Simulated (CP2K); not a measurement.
**DFTB2 run of C3H8 (SMILES CCC)**

What is the vertical ionisation energy of C3H8 at DFTB2? 

The results are computed with CP2K 2026.2.

1 further run of the same task is left out (it didn't finish).

**What is known from experiment.**

Q: How long are the bonds?
A: The C–C bond length is $1.52226 \pm 0.00006$ Å [2]. The C–H lengths are $1.08940 \pm 0.00022$ Å for the methyl hydrogen in the plane of the carbon atoms, $1.09087 \pm 0.00010$ Å for the methyl hydrogens out of that plane, and $1.09184 \pm 0.00015$ Å in the methylene group [2].

Q: What are the bond angles?
A: The C–C–C angle is $112.070 \pm 0.006^\circ$ [2]. The H–C–H angle is $106.448 \pm 0.044^\circ$ in the methylene group and $107.642 \pm 0.031^\circ$ between the two out-of-plane methyl hydrogens [2].

Q: How was this structure obtained?
A: It is a semiexperimental equilibrium structure, from a weighted fit to the gas-phase rotational constants of six isotopologues, corrected with MP2 rovibrational terms [2]. A second fit, with a different weighting (IRLS), moves the bond lengths by up to about $0.0004$ Å [2], which is more than the uncertainties given above.

Q: What are the rotational constants?
A: For the vibrational ground state of the parent isotopologue, $A_0 = 29207.47$ MHz, $B_0 = 8445.97$ MHz and $C_0 = 7459.00$ MHz, quoted from earlier work [2]. Zero-point motion makes these constants lower, by roughly 1%, than those of the static equilibrium structure, to which the lengths and angles above already refer.

Q: How strongly does the molecule bind a positron?
A: Resonant annihilation of positrons in the low-pressure gas gives a binding energy of $16 \pm 3$ meV for the neutral molecule [1]. This is described as an improved measurement; an earlier one, quoted in the same paper, gave $10$ meV [1].

Sources

[1] "Effect of chlorination on positron binding to hydrocarbons: experiment and theory" (2021, arXiv:2104.05338)
[2] "Equilibrium Structures of Propane and 2,2-Difluoropropane and Comparison with Other Two-Top Molecules" (2024, doi:10.3390/molecules29204877)

The runs below aren't set against these values.

## Step 1: The system as given

C3H8 has 11 atoms, charge 0, and is taken as a singlet. SMILES: `CCC`. The shape is that of a PBE0-D4/def2-TZVP optimisation.

Bond lengths: C1–C2 1.519 Å, C2–C3 1.519 Å, C1–H4 1.094 Å, C1–H5 1.094 Å, C1–H6 1.093 Å, C2–H7 1.095 Å, C2–H8 1.095 Å, C3–H9 1.093 Å, C3–H10 1.094 Å, C3–H11 1.094 Å. Some angles: C1–C2–C3 112.7°, C1–C2–H7 109.5°, C1–C2–H8 109.5°, C3–C2–H7 109.5°, C3–C2–H8 109.5°, C2–C1–H4 111.1°, C2–C1–H5 111.1°, C2–C1–H6 111.7°, C2–C3–H9 111.7°, C2–C3–H10 111.0°.

## Step 2: The energy at DFTB2

File job.inp:

```
&FORCE_EVAL
 METHOD QS
 &DFT
  &QS
   METHOD DFTB
   EPS_DEFAULT 1.0E-10
   &DFTB
    SELF_CONSISTENT T
    &PARAMETER
     PARAM_FILE_PATH DFTB/scc
     PARAM_FILE_NAME scc_parameter
     UFF_FORCE_FIELD uff_table
    &END PARAMETER
   &END DFTB
  &END QS
  ! no periodic images
  &POISSON
   PERIODIC NONE
   POISSON_SOLVER ANALYTIC
  &END POISSON
  &SCF
   SCF_GUESS ATOMIC
   EPS_SCF 1.0E-07
   MAX_SCF 30
   &OT
    MINIMIZER DIIS
    PRECONDITIONER FULL_SINGLE_INVERSE
   &END OT
   &OUTER_SCF
    EPS_SCF 1.0E-07
    MAX_SCF 8
   &END OUTER_SCF
  &END SCF
  &PRINT
   &MOMENTS
    PERIODIC F
    REFERENCE COM
    MAX_MOMENT 1
   &END MOMENTS
   &MO_CUBES
    NLUMO 3
    NHOMO -1
    WRITE_CUBE F
   &END MO_CUBES
   &HIRSHFELD OFF
   &END HIRSHFELD
  &END PRINT
 &END DFT
 ! atoms, cell and kinds
 &SUBSYS
  &CELL
   ABC 13.3 13.2 12.6
   PERIODIC NONE
  &END CELL
  &COORD
   C     -0.832500     0.724300    -0.658500
   C     -0.124000     0.185100     0.572600
   C      0.924300    -0.861400     0.234500
   H     -1.340400    -0.077400    -1.202300
   H     -0.122300     1.189000    -1.348600
   H     -1.581700     1.475200    -0.396800
   H      0.347000     1.012100     1.114700
   H     -0.861000    -0.244700     1.259400
   H      1.423000    -1.237800     1.130800
   H      1.692700    -0.448800    -0.425700
   H      0.475000    -1.715700    -0.280200
  &END COORD
  &TOPOLOGY
   &CENTER_COORDINATES
   &END CENTER_COORDINATES
  &END TOPOLOGY
 &END SUBSYS
&END FORCE_EVAL

&GLOBAL
 PROJECT job
 RUN_TYPE ENERGY
 PRINT_LEVEL MEDIUM
&END GLOBAL
```

On the command line:

```
OMP_NUM_THREADS=1 cp2k.psmp -i job.inp > job.out 2>&1
```

Log:

```text
CP2K| version string:                                       CP2K version 2026.2
[...]
 GLOBAL| Method name                                                        CP2K
[...]
 GLOBAL| Run type                                                         ENERGY
[...]
                             - Atoms:                                         11
[...]
                             - Spherical basis functions:                     20
[...]
 Number of electrons:                                                         20
[...]
     1 OT DIIS     0.80E-01    0.0     0.29217090        -5.7108891502 -5.71E+00
[...]
    26 OT DIIS     0.80E-01    0.0     0.00000008        -8.1768319548 -2.65E-13
  *** SCF run converged in    26 steps ***
[...]
 TB_DIPOLE| Moment [Debye]         -0.00266648       0.00386615       0.01179919
 TB_DIPOLE| Derivative [a.u.]       0.00000000       0.00000000       0.00000000
 *** WARNING in qs_scf_post_tb.F:608 :: Printing of MO cube files not ***
 *** implemented for TB methods.                                      ***
 ENERGY| Total FORCE_EVAL ( QS ) energy [hartree]             -8.176831954828994
[...]
```

Run time: 1.3 s. Hardware: 1 thread of Intel Xeon Platinum 8259CL at 2.50GHz (Skylake/Cascade Lake), shared host; peak memory 0.19 GiB.

## Step 3: The doublet cation

File job.inp:

```
&GLOBAL
  PROJECT job
  RUN_TYPE ENERGY
  PRINT_LEVEL MEDIUM
&END GLOBAL

&FORCE_EVAL
  METHOD QS
  &DFT
    CHARGE 1
    MULTIPLICITY 2
    UKS T
    &QS
      METHOD DFTB
      EPS_DEFAULT 1.0E-10
      &DFTB
        SELF_CONSISTENT T
        &PARAMETER
          PARAM_FILE_PATH DFTB/scc
          PARAM_FILE_NAME scc_parameter
          UFF_FORCE_FIELD uff_table
        &END PARAMETER
      &END DFTB
    &END QS
    &POISSON
      PERIODIC NONE
      POISSON_SOLVER ANALYTIC
    &END POISSON
    &SCF
      SCF_GUESS ATOMIC
      EPS_SCF 1.0E-07
      MAX_SCF 30
      &OT ON
        MINIMIZER DIIS
        PRECONDITIONER FULL_SINGLE_INVERSE
      &END OT
      &OUTER_SCF
        EPS_SCF 1.0E-07
        MAX_SCF 8
      &END OUTER_SCF
    &END SCF
    &PRINT
      &MOMENTS
        PERIODIC F
        REFERENCE COM
        MAX_MOMENT 1
      &END MOMENTS
      &MO_CUBES
        NLUMO 3
        NHOMO -1
        WRITE_CUBE F
      &END MO_CUBES
      &HIRSHFELD OFF
      &END HIRSHFELD
    &END PRINT
  &END DFT
  &SUBSYS
    &CELL
      ABC [angstrom] 13.3 13.2 12.6
      PERIODIC NONE
    &END CELL
    &COORD
      C     -0.832500     0.724300    -0.658500
      C     -0.124000     0.185100     0.572600
      C      0.924300    -0.861400     0.234500
      H     -1.340400    -0.077400    -1.202300
      H     -0.122300     1.189000    -1.348600
      H     -1.581700     1.475200    -0.396800
      H      0.347000     1.012100     1.114700
      H     -0.861000    -0.244700     1.259400
      H      1.423000    -1.237800     1.130800
      H      1.692700    -0.448800    -0.425700
      H      0.475000    -1.715700    -0.280200
    &END COORD
    &TOPOLOGY
      &CENTER_COORDINATES
      &END CENTER_COORDINATES
    &END TOPOLOGY
  &END SUBSYS
&END FORCE_EVAL
```

On the command line:

```
OMP_NUM_THREADS=1 cp2k.psmp job.inp > job.out
```

Log:

```text
CP2K| version string:                                       CP2K version 2026.2
[...]
 GLOBAL| Method name                                                        CP2K
[...]
 GLOBAL| Run type                                                         ENERGY
[...]
                             - Atoms:                                         11
[...]
                             - Spherical basis functions:                     20
[...]
 Number of electrons:                                                         10
[...]
     1 OT DIIS     0.80E-01    0.0     0.14934936        -5.5493958591 -5.55E+00
[...]
    28 OT DIIS     0.80E-01    0.0     0.00000008        -7.7681396561 -2.22E-12
  *** SCF run converged in    28 steps ***
[...]
 TB_DIPOLE| Moment [Debye]         -0.03375777       0.05032735       0.15647778
 TB_DIPOLE| Derivative [a.u.]       0.00000000       0.00000000       0.00000000
 *** WARNING in qs_scf_post_tb.F:608 :: Printing of MO cube files not ***
 *** implemented for TB methods.                                      ***
 ENERGY| Total FORCE_EVAL ( QS ) energy [hartree]             -7.768139656133018
[...]
```

Wall time 2.2 s (1 thread of Intel Xeon Platinum 8259CL at 2.50GHz (Skylake/Cascade Lake), shared host); peak memory 0.19 GiB.

## Step 4: What came out

At DFTB2:

| quantity | value |
| --- | --- |
| singlet C3H8: total energy | -8.17683 Eh |
| singlet C3H8: dipole moment (from atomic charges alone) | 0.01 D |
| doublet cation: total energy | -7.76814 Eh |
| vertical ionisation energy (to the doublet cation) | 11.121 eV |

Removing an electron at fixed nuclei costs 11.12 eV (256 kcal/mol).
